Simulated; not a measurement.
# CH₃Al (triplet): PBE, BLYP, r2SCAN, PBE0, B3LYP over vertical spin and charge gaps and displaced geometries, cc-pVDZ, part 2 of 3

Gaussian basis; cc-pVDZ, all electrons in the functionals.

## Step 16: r2SCAN, displaced geometry v1

Contents of in.yaml:

```yaml
crystal:
  periodic: [false, false, false]
  atoms:
    - {symbol: Al, position_ang: [0.003658, 0.004133, 0.748395]}
    - {symbol: C, position_ang: [0.007081, -0.012009, -1.263964]}
    - {symbol: H, position_ang: [-1.000740, 0.047296, -1.594878]}
    - {symbol: H, position_ang: [0.430400, 0.884069, -1.662961]}
    - {symbol: H, position_ang: [0.388025, -0.898910, -1.714451]}
basis:
  gaussian: {orbitals: cc-pVDZ}
magnetization: {spin_polarized: true, initial_magnetization: 2}
hamiltonian: {xc: {name: r2SCAN}}
output: {forces: true}
```

Started as:

```
dft run in.yaml --threads 1 --pin off --events-out ev --progress --plain --max-ram 2393MiB
```

Output:

```text
Functional definition: r2SCAN
  name "r2SCAN"
  cite "Furness, Kaplan, Ning, Perdew & Sun, J. Phys. Chem. Lett. 11, 8208 (2020) doi:10.1021/acs.jpclett.0c02405"
  cite "Furness, Kaplan, Ning, Perdew & Sun, J. Phys. Chem. Lett. 11, 9248 (2020) doi:10.1021/acs.jpclett.0c03077"
  parent r2scan
  parameter k0 = 0.174
  parameter k1 = 0.065
  parameter a1 = 4.9479
  exchange = r2scan_x(k0 = k0, k1 = k1, a1 = a1)
  correlation = r2scan_c
607 factors; their error is unknown
mean field evaluation 1: about -7670.9904 eV, gradient 3.7e1 eV
mean field evaluation 2: about -7649.6142 eV, gradient 6.0e1 eV
mean field evaluation 4: about -7678.4031 eV, gradient 2.0e0 eV
mean field evaluation 8: about -7678.4487 eV, gradient 4.6e-2 eV
mean field evaluation 16: about -7678.4225 eV, gradient 4.1e-3 eV
mean field evaluation 32: about -7678.4225 eV, gradient 1.4e-5 eV
mean field -7678.42254685 eV, -282.1768239750 hartree, gradient 4.8e-8 eV, S^2 2.003830; 3 other end points of the search recorded, 0 dependent functions left out
the calculation of the forces begins
reference -7678.42255955 eV, -282.1768244419 hartree; 12, 10 occupied and 35, 37 virtual orbitals, 607 factors
Total energy: -7678.42255955 eV, -282.1768244419 hartree
Atom 0 at     0.003658     0.004133     0.748395 Å, force    -0.004360    -0.032094    -0.066034 eV/Å
Atom 1 at     0.007081    -0.012009    -1.263964 Å, force     0.047827     0.118590     0.895247 eV/Å
Atom 2 at    -1.000740     0.047296    -1.594878 Å, force    -1.765539     0.024356    -0.126521 eV/Å
Atom 3 at     0.430400     0.884069    -1.662961 Å, force     0.899101     0.888722    -0.331802 eV/Å
Atom 4 at     0.388025    -0.898910    -1.714451 Å, force     0.822971    -0.999573    -0.370890 eV/Å
Dipole moment:    -0.014148     0.006838    -0.124270 e Å
```

It took 13 s on 1 thread of Arm Neoverse V1, shared host.

From the report: ⟨S²⟩ of the determinant 2.004 (pure triplet: 2.00).

From charge 0, triplet: +2.6 kcal/mol.

## Step 17: r2SCAN, displaced geometry v2

Contents of in.yaml:

```yaml
crystal:
  periodic: [false, false, false]
  atoms:
    - {symbol: Al, position_ang: [0.052832, 0.002448, 0.739567]}
    - {symbol: C, position_ang: [-0.107787, 0.010822, -1.250045]}
    - {symbol: H, position_ang: [-1.086951, -0.021607, -1.546527]}
    - {symbol: H, position_ang: [0.530074, 0.822710, -1.626199]}
    - {symbol: H, position_ang: [0.427025, -0.995581, -1.729082]}
basis:
  gaussian: {orbitals: cc-pVDZ}
magnetization: {spin_polarized: true, initial_magnetization: 2}
hamiltonian: {xc: {name: r2SCAN}}
output: {forces: true}
```

Launched as before.

Output:

```text
Functional definition: r2SCAN
  name "r2SCAN"
  cite "Furness, Kaplan, Ning, Perdew & Sun, J. Phys. Chem. Lett. 11, 8208 (2020) doi:10.1021/acs.jpclett.0c02405"
  cite "Furness, Kaplan, Ning, Perdew & Sun, J. Phys. Chem. Lett. 11, 9248 (2020) doi:10.1021/acs.jpclett.0c03077"
  parent r2scan
  parameter k0 = 0.174
  parameter k1 = 0.065
  parameter a1 = 4.9479
  exchange = r2scan_x(k0 = k0, k1 = k1, a1 = a1)
  correlation = r2scan_c
607 factors; their error is unknown
mean field evaluation 1: about -7670.9134 eV, gradient 3.6e1 eV
mean field evaluation 2: about -7645.4604 eV, gradient 5.8e1 eV
mean field evaluation 4: about -7678.1277 eV, gradient 1.8e0 eV
mean field evaluation 8: about -7678.1730 eV, gradient 1.2e-1 eV
mean field evaluation 16: about -7678.1563 eV, gradient 6.0e-2 eV
mean field evaluation 32: about -7678.1593 eV, gradient 3.9e-5 eV
mean field -7678.15933650 eV, -282.1671511731 hartree, gradient 3.2e-6 eV, S^2 2.003895; 3 other end points of the search recorded, 0 dependent functions left out
the calculation of the forces begins
reference -7678.15934936 eV, -282.1671516458 hartree; 12, 10 occupied and 35, 37 virtual orbitals, 607 factors
Total energy: -7678.15934936 eV, -282.1671516458 hartree
Atom 0 at     0.052832     0.002448     0.739567 Å, force     0.087347    -0.132262     0.227038 eV/Å
Atom 1 at    -0.107787     0.010822    -1.250045 Å, force     4.425374    -2.659043    -0.356750 eV/Å
Atom 2 at    -1.086951    -0.021607    -1.546527 Å, force    -2.941883     0.312432    -1.105232 eV/Å
Atom 3 at     0.530074     0.822710    -1.626199 Å, force    -0.358576     0.242662    -0.170146 eV/Å
Atom 4 at     0.427025    -0.995581    -1.729082 Å, force    -1.212262     2.236211     1.405091 eV/Å
Dipole moment:    -0.005378     0.005803    -0.136536 e Å
```

Run time: 12 s. Hardware: 1 thread of Arm Neoverse V1, shared host.

From the report: ⟨S²⟩ of the determinant 2.004 (pure triplet: 2.00).

From charge 0, triplet: +8.6 kcal/mol.

## Step 18: PBE0, charge 0, triplet

Contents of in.yaml:

```yaml
crystal:
  periodic: [false, false, false]
  atoms:
    - {symbol: Al, position_ang: [0.000864, 0.000000, 0.741532]}
    - {symbol: C, position_ang: [0.005120, 0.000000, -1.259674]}
    - {symbol: H, position_ang: [-1.050665, -0.000005, -1.547975]}
    - {symbol: H, position_ang: [0.483252, 0.899581, -1.645861]}
    - {symbol: H, position_ang: [0.483261, -0.899577, -1.645861]}
basis:
  gaussian: {orbitals: cc-pVDZ}
magnetization: {spin_polarized: true, initial_magnetization: 2}
hamiltonian: {xc: {name: PBE0}}
output: {forces: true, orbitals: {seedname: orbitals}}
```

Same command.

Output:

```text
Functional definition: PBE0
  name "PBE0"
  cite "Adamo & Barone, J. Chem. Phys. 110, 6158 (1999) doi:10.1063/1.478522"
  cite "Perdew, Burke & Ernzerhof, Phys. Rev. Lett. 77, 3865 (1996) doi:10.1103/PhysRevLett.77.3865"
  parent pbe
  parameter a = 0.25
  parameter kappa = 0.804
  parameter beta = 0.06672455060314922
  exchange = (1 - a)*pbe_x(kappa = kappa, mu = beta*pi^2/3) + a*exact_x
  correlation = pbe_c(beta = beta)
442 factors; integrals over basis functions are off by at most 1.0e-3 eV
mean field evaluation 1: about -7670.2452 eV, gradient 3.1e1 eV
mean field evaluation 2: about -7663.7462 eV, gradient 4.1e1 eV
mean field evaluation 4: about -7675.4355 eV, gradient 4.7e-1 eV
mean field evaluation 8: about -7675.5169 eV, gradient 3.6e-2 eV
mean field evaluation 16: about -7675.5170 eV, gradient 5.6e-5 eV
mean field evaluation 32: about -7675.4893 eV, gradient 1.6e-1 eV
mean field -7675.51695656 eV, -282.0700455014 hartree, gradient 3.7e-6 eV, S^2 2.003190; 4 other end points of the search recorded, 0 dependent functions left out
the calculation of the forces begins
reference -7675.51698339 eV, -282.0700464872 hartree; 12, 10 occupied and 35, 37 virtual orbitals, 442 factors
Total energy: -7675.51698339 eV, -282.0700464872 hartree
Atom 0 at     0.000864     0.000000     0.741532 Å, force    -0.005690    -0.000000     0.222640 eV/Å
Atom 1 at     0.005120     0.000000    -1.259674 Å, force     0.028086     0.000000     0.069503 eV/Å
Atom 2 at    -1.050665    -0.000005    -1.547975 Å, force    -0.300114    -0.000001    -0.070744 eV/Å
Atom 3 at     0.483252     0.899581    -1.645861 Å, force     0.138858     0.277045    -0.110699 eV/Å
Atom 4 at     0.483261    -0.899577    -1.645861 Å, force     0.138861    -0.277043    -0.110699 eV/Å
Dipole moment:     0.002755     0.000000    -0.146698 e Å
```

Wall time 5.5 s (1 thread of Arm Neoverse V1, shared host).

From the report: ⟨S²⟩ of the determinant 2.003 (pure triplet: 2.00).

## Step 19: PBE0, charge 0, singlet

in.yaml: that of step 18 with these lines changed.

```diff
@@ -10,3 +10,3 @@
   gaussian: {orbitals: cc-pVDZ}
-magnetization: {spin_polarized: true, initial_magnetization: 2}
+magnetization: {spin_polarized: true, initial_magnetization: 0}
 hamiltonian: {xc: {name: PBE0}}
```

The command is unchanged.

Output (excerpt; [...] marks lines left out):

```text
Functional definition: PBE0
  name "PBE0"
  cite "Adamo & Barone, J. Chem. Phys. 110, 6158 (1999) doi:10.1063/1.478522"
  cite "Perdew, Burke & Ernzerhof, Phys. Rev. Lett. 77, 3865 (1996) doi:10.1103/PhysRevLett.77.3865"
  parent pbe
[...]
442 factors; integrals over basis functions are off by at most 1.0e-3 eV
[...]
Atom 1 at     0.005120     0.000000    -1.259674 Å, force    -0.152546    -0.000001     0.914803 eV/Å
Atom 2 at    -1.050665    -0.000005    -1.547975 Å, force    -0.357184    -0.000002    -0.343894 eV/Å
Atom 3 at     0.483252     0.899581    -1.645861 Å, force     0.232846     0.323172    -0.367181 eV/Å
Atom 4 at     0.483261    -0.899577    -1.645861 Å, force     0.232849    -0.323169    -0.367181 eV/Å
Dipole moment:     0.006100     0.000000    -0.182802 e Å
```

Wall time 2.1 s (1 thread of Arm Neoverse V1, shared host).

From the report: ⟨S²⟩ of the determinant 0.000 (pure singlet: 0.00).

From charge 0, triplet: -41.3 kcal/mol.

## Step 20: PBE0, charge 0, quintet

in.yaml: that of step 19 with these lines changed.

```diff
@@ -10,3 +10,3 @@
   gaussian: {orbitals: cc-pVDZ}
-magnetization: {spin_polarized: true, initial_magnetization: 0}
+magnetization: {spin_polarized: true, initial_magnetization: 4}
 hamiltonian: {xc: {name: PBE0}}
```

Same command.

Output:

```text
Functional definition: PBE0
  name "PBE0"
  cite "Adamo & Barone, J. Chem. Phys. 110, 6158 (1999) doi:10.1063/1.478522"
  cite "Perdew, Burke & Ernzerhof, Phys. Rev. Lett. 77, 3865 (1996) doi:10.1103/PhysRevLett.77.3865"
  parent pbe
  parameter a = 0.25
  parameter kappa = 0.804
  parameter beta = 0.06672455060314922
  exchange = (1 - a)*pbe_x(kappa = kappa, mu = beta*pi^2/3) + a*exact_x
  correlation = pbe_c(beta = beta)
442 factors; integrals over basis functions are off by at most 1.0e-3 eV
mean field evaluation 1: about -7668.6286 eV, gradient 1.7e1 eV
mean field evaluation 2: about -7668.8226 eV, gradient 1.5e1 eV
mean field evaluation 4: about -7670.0906 eV, gradient 6.8e-1 eV
mean field evaluation 8: about -7670.2018 eV, gradient 3.8e-2 eV
mean field evaluation 16: about -7670.2019 eV, gradient 7.6e-5 eV
mean field -7670.20185194 eV, -281.8747190094 hartree, gradient 7.6e-5 eV, S^2 6.002425; 0 other end points of the search recorded, 0 dependent functions left out
the calculation of the forces begins
reference -7670.20187974 eV, -281.8747200307 hartree; 13, 9 occupied and 34, 38 virtual orbitals, 442 factors
Total energy: -7670.20187974 eV, -281.8747200307 hartree
Atom 0 at     0.000864     0.000000     0.741532 Å, force    -0.038356     0.000000     3.382392 eV/Å
Atom 1 at     0.005120     0.000000    -1.259674 Å, force    -0.354685    -0.000002    -5.390318 eV/Å
Atom 2 at    -1.050665    -0.000005    -1.547975 Å, force    -0.603017    -0.000003     0.803993 eV/Å
Atom 3 at     0.483252     0.899581    -1.645861 Å, force     0.498026     0.557933     0.601966 eV/Å
Atom 4 at     0.483261    -0.899577    -1.645861 Å, force     0.498032    -0.557928     0.601967 eV/Å
Dipole moment:    -0.018983    -0.000000    -0.895939 e Å
```

Run time: 2 s. Hardware: 1 thread of Arm Neoverse V1, shared host.

From the report: ⟨S²⟩ of the determinant 6.002 (pure quintet: 6.00).

From charge 0, triplet: +122.6 kcal/mol.

## Step 21: PBE0, charge 1, doublet

in.yaml: that of step 20 with these lines changed.

```diff
@@ -10,4 +10,5 @@
   gaussian: {orbitals: cc-pVDZ}
-magnetization: {spin_polarized: true, initial_magnetization: 4}
+total_charge: 1
+magnetization: {spin_polarized: true, initial_magnetization: 1}
 hamiltonian: {xc: {name: PBE0}}
-output: {forces: true, orbitals: {seedname: orbitals}}
+output: {orbitals: {seedname: orbitals}}
```

The command is unchanged.

Output (excerpt; [...] marks lines left out):

```text
Functional definition: PBE0
  name "PBE0"
  cite "Adamo & Barone, J. Chem. Phys. 110, 6158 (1999) doi:10.1063/1.478522"
  cite "Perdew, Burke & Ernzerhof, Phys. Rev. Lett. 77, 3865 (1996) doi:10.1103/PhysRevLett.77.3865"
  parent pbe
[...]
442 factors; integrals over basis functions are off by at most 1.0e-3 eV
[...]
mean field -7669.72408793 eV, -281.8571615059 hartree, gradient 4.3e-5 eV, S^2 0.758482; 0 other end points of the search recorded, 0 dependent functions left out
reference -7669.72411238 eV, -281.8571624043 hartree; 11, 10 occupied and 36, 37 virtual orbitals, 442 factors
Total energy: -7669.72411238 eV, -281.8571624043 hartree
```

Run time: 1.5 s. Hardware: 1 thread of Arm Neoverse V1, shared host.

From the report: ⟨S²⟩ of the determinant 0.758 (pure doublet: 0.75).

From charge 0, triplet: +133.6 kcal/mol.

## Step 22: PBE0, charge 1, quartet

in.yaml: that of step 21 with these lines changed.

```diff
@@ -11,3 +11,3 @@
 total_charge: 1
-magnetization: {spin_polarized: true, initial_magnetization: 1}
+magnetization: {spin_polarized: true, initial_magnetization: 3}
 hamiltonian: {xc: {name: PBE0}}
```

The command is unchanged.

Output (excerpt; [...] marks lines left out):

```text
Functional definition: PBE0
  name "PBE0"
  cite "Adamo & Barone, J. Chem. Phys. 110, 6158 (1999) doi:10.1063/1.478522"
  cite "Perdew, Burke & Ernzerhof, Phys. Rev. Lett. 77, 3865 (1996) doi:10.1103/PhysRevLett.77.3865"
  parent pbe
[...]
442 factors; integrals over basis functions are off by at most 1.0e-3 eV
[...]
mean field -7664.10876296 eV, -281.6508021192 hartree, gradient 7.6e-6 eV, S^2 3.752686; 1 other end points of the search recorded, 0 dependent functions left out
reference -7664.10878970 eV, -281.6508031020 hartree; 12, 9 occupied and 35, 38 virtual orbitals, 442 factors
Total energy: -7664.10878970 eV, -281.6508031020 hartree
```

It took 3.2 s on 1 thread of Arm Neoverse V1, shared host.

From the report: ⟨S²⟩ of the determinant 3.753 (pure quartet: 3.75).

From charge 0, triplet: +263.1 kcal/mol.

## Step 23: PBE0, displaced geometry v1

Contents of in.yaml:

```yaml
crystal:
  periodic: [false, false, false]
  atoms:
    - {symbol: Al, position_ang: [0.003658, 0.004133, 0.748395]}
    - {symbol: C, position_ang: [0.007081, -0.012009, -1.263964]}
    - {symbol: H, position_ang: [-1.000740, 0.047296, -1.594878]}
    - {symbol: H, position_ang: [0.430400, 0.884069, -1.662961]}
    - {symbol: H, position_ang: [0.388025, -0.898910, -1.714451]}
basis:
  gaussian: {orbitals: cc-pVDZ}
magnetization: {spin_polarized: true, initial_magnetization: 2}
hamiltonian: {xc: {name: PBE0}}
output: {forces: true, orbitals: {seedname: orbitals}}
```

The command is unchanged.

Output:

```text
Functional definition: PBE0
  name "PBE0"
  cite "Adamo & Barone, J. Chem. Phys. 110, 6158 (1999) doi:10.1063/1.478522"
  cite "Perdew, Burke & Ernzerhof, Phys. Rev. Lett. 77, 3865 (1996) doi:10.1103/PhysRevLett.77.3865"
  parent pbe
  parameter a = 0.25
  parameter kappa = 0.804
  parameter beta = 0.06672455060314922
  exchange = (1 - a)*pbe_x(kappa = kappa, mu = beta*pi^2/3) + a*exact_x
  correlation = pbe_c(beta = beta)
441 factors; integrals over basis functions are off by at most 1.2e-3 eV
mean field evaluation 1: about -7669.7892 eV, gradient 3.2e1 eV
mean field evaluation 2: about -7662.9222 eV, gradient 4.3e1 eV
mean field evaluation 4: about -7675.3146 eV, gradient 4.9e-1 eV
mean field evaluation 8: about -7675.4000 eV, gradient 3.7e-2 eV
mean field evaluation 16: about -7675.4001 eV, gradient 7.5e-3 eV
mean field evaluation 32: about -7675.4003 eV, gradient 1.8e-5 eV
mean field -7675.40031386 eV, -282.0657589610 hartree, gradient 5.6e-8 eV, S^2 2.003006; 3 other end points of the search recorded, 0 dependent functions left out
the calculation of the forces begins
reference -7675.40034059 eV, -282.0657599433 hartree; 12, 10 occupied and 35, 37 virtual orbitals, 441 factors
Total energy: -7675.40034059 eV, -282.0657599433 hartree
Atom 0 at     0.003658     0.004133     0.748395 Å, force    -0.001048    -0.033450    -0.074548 eV/Å
Atom 1 at     0.007081    -0.012009    -1.263964 Å, force     0.023885     0.129764     0.797210 eV/Å
Atom 2 at    -1.000740     0.047296    -1.594878 Å, force    -1.766715     0.019785    -0.094613 eV/Å
Atom 3 at     0.430400     0.884069    -1.662961 Å, force     0.911412     0.888300    -0.295025 eV/Å
Atom 4 at     0.388025    -0.898910    -1.714451 Å, force     0.832466    -1.004398    -0.333024 eV/Å
Dipole moment:    -0.013033     0.006287    -0.134407 e Å
```

Wall time 6 s (1 thread of Arm Neoverse V1, shared host).

From the report: ⟨S²⟩ of the determinant 2.003 (pure triplet: 2.00).

From charge 0, triplet: +2.7 kcal/mol.

## Step 24: PBE0, displaced geometry v2

Contents of in.yaml:

```yaml
crystal:
  periodic: [false, false, false]
  atoms:
    - {symbol: Al, position_ang: [0.052832, 0.002448, 0.739567]}
    - {symbol: C, position_ang: [-0.107787, 0.010822, -1.250045]}
    - {symbol: H, position_ang: [-1.086951, -0.021607, -1.546527]}
    - {symbol: H, position_ang: [0.530074, 0.822710, -1.626199]}
    - {symbol: H, position_ang: [0.427025, -0.995581, -1.729082]}
basis:
  gaussian: {orbitals: cc-pVDZ}
magnetization: {spin_polarized: true, initial_magnetization: 2}
hamiltonian: {xc: {name: PBE0}}
output: {forces: true, orbitals: {seedname: orbitals}}
```

Launched as before.

Output:

```text
Functional definition: PBE0
  name "PBE0"
  cite "Adamo & Barone, J. Chem. Phys. 110, 6158 (1999) doi:10.1063/1.478522"
  cite "Perdew, Burke & Ernzerhof, Phys. Rev. Lett. 77, 3865 (1996) doi:10.1103/PhysRevLett.77.3865"
  parent pbe
  parameter a = 0.25
  parameter kappa = 0.804
  parameter beta = 0.06672455060314922
  exchange = (1 - a)*pbe_x(kappa = kappa, mu = beta*pi^2/3) + a*exact_x
  correlation = pbe_c(beta = beta)
442 factors; integrals over basis functions are off by at most 1.1e-3 eV
mean field evaluation 1: about -7669.7876 eV, gradient 3.1e1 eV
mean field evaluation 2: about -7662.8447 eV, gradient 4.2e1 eV
mean field evaluation 4: about -7675.0421 eV, gradient 4.3e-1 eV
mean field evaluation 8: about -7675.1210 eV, gradient 6.4e-2 eV
mean field evaluation 16: about -7675.1269 eV, gradient 4.5e-2 eV
mean field evaluation 32: about -7675.1355 eV, gradient 2.7e-6 eV
mean field -7675.13546118 eV, -282.0560258048 hartree, gradient 1.0e-7 eV, S^2 2.003065; 3 other end points of the search recorded, 0 dependent functions left out
the calculation of the forces begins
reference -7675.13548775 eV, -282.0560267811 hartree; 12, 10 occupied and 35, 37 virtual orbitals, 442 factors
Total energy: -7675.13548775 eV, -282.0560267811 hartree
Atom 0 at     0.052832     0.002448     0.739567 Å, force     0.081163    -0.131867     0.212554 eV/Å
Atom 1 at    -0.107787     0.010822    -1.250045 Å, force     4.484183    -2.700359    -0.467330 eV/Å
Atom 2 at    -1.086951    -0.021607    -1.546527 Å, force    -2.957905     0.316824    -1.065762 eV/Å
Atom 3 at     0.530074     0.822710    -1.626199 Å, force    -0.370717     0.242994    -0.132022 eV/Å
Atom 4 at     0.427025    -0.995581    -1.729082 Å, force    -1.236724     2.272409     1.452562 eV/Å
Dipole moment:    -0.006118     0.005341    -0.146193 e Å
```

It took 6 s on 1 thread of Arm Neoverse V1, shared host.

From the report: ⟨S²⟩ of the determinant 2.003 (pure triplet: 2.00).

From charge 0, triplet: +8.8 kcal/mol.

## Step 25: B3LYP, charge 0, triplet

Contents of in.yaml:

```yaml
crystal:
  periodic: [false, false, false]
  atoms:
    - {symbol: Al, position_ang: [0.000864, 0.000000, 0.741532]}
    - {symbol: C, position_ang: [0.005120, 0.000000, -1.259674]}
    - {symbol: H, position_ang: [-1.050665, -0.000005, -1.547975]}
    - {symbol: H, position_ang: [0.483252, 0.899581, -1.645861]}
    - {symbol: H, position_ang: [0.483261, -0.899577, -1.645861]}
basis:
  gaussian: {orbitals: cc-pVDZ}
magnetization: {spin_polarized: true, initial_magnetization: 2}
hamiltonian: {xc: {name: B3LYP}}
```

Same command.

Output (excerpt; [...] marks lines left out):

```text
Functional definition: B3LYP
  name "B3LYP"
  cite "Stephens, Devlin, Chabalowski & Frisch, J. Phys. Chem. 98, 11623 (1994) doi:10.1021/j100096a001"
  cite "Becke, Phys. Rev. A 38, 3098 (1988) doi:10.1103/PhysRevA.38.3098"
  cite "Lee, Yang & Parr, Phys. Rev. B 37, 785 (1988) doi:10.1103/PhysRevB.37.785"
  cite "Vosko, Wilk & Nusair, Can. J. Phys. 58, 1200 (1980) doi:10.1139/p80-159"
[...]
442 factors; integrals over basis functions are off by at most 1.0e-3 eV
[...]
mean field -7680.50970984 eV, -282.2535258003 hartree, gradient 5.5e-6 eV, S^2 2.003157; 4 other end points of the search recorded, 0 dependent functions left out
reference -7680.50990908 eV, -282.2535331219 hartree; 12, 10 occupied and 35, 37 virtual orbitals, 442 factors
Total energy: -7680.50990908 eV, -282.2535331219 hartree
```

Wall time 4.9 s (1 thread of Arm Neoverse V1, shared host).

From the report: ⟨S²⟩ of the determinant 2.003 (pure triplet: 2.00).

## Step 26: B3LYP, charge 0, singlet

in.yaml: that of step 25 with these lines changed.

```diff
@@ -10,3 +10,3 @@
   gaussian: {orbitals: cc-pVDZ}
-magnetization: {spin_polarized: true, initial_magnetization: 2}
+magnetization: {spin_polarized: true, initial_magnetization: 0}
 hamiltonian: {xc: {name: B3LYP}}
```

The command is unchanged.

Output (excerpt; [...] marks lines left out):

```text
Functional definition: B3LYP
  name "B3LYP"
  cite "Stephens, Devlin, Chabalowski & Frisch, J. Phys. Chem. 98, 11623 (1994) doi:10.1021/j100096a001"
  cite "Becke, Phys. Rev. A 38, 3098 (1988) doi:10.1103/PhysRevA.38.3098"
  cite "Lee, Yang & Parr, Phys. Rev. B 37, 785 (1988) doi:10.1103/PhysRevB.37.785"
  cite "Vosko, Wilk & Nusair, Can. J. Phys. 58, 1200 (1980) doi:10.1139/p80-159"
[...]
442 factors; integrals over basis functions are off by at most 1.0e-3 eV
[...]
mean field -7682.49753590 eV, -282.3265770603 hartree, gradient 1.5e-5 eV, S^2 0.000000; 2 other end points of the search recorded, 0 dependent functions left out
reference -7682.49772336 eV, -282.3265839496 hartree; 11, 11 occupied and 36, 36 virtual orbitals, 442 factors
Total energy: -7682.49772336 eV, -282.3265839496 hartree
```

Wall time 1.8 s (1 thread of Arm Neoverse V1, shared host).

From the report: ⟨S²⟩ of the determinant 0.000 (pure singlet: 0.00).

From charge 0, triplet: -45.8 kcal/mol.

(Part 2 of 3 ends here.)
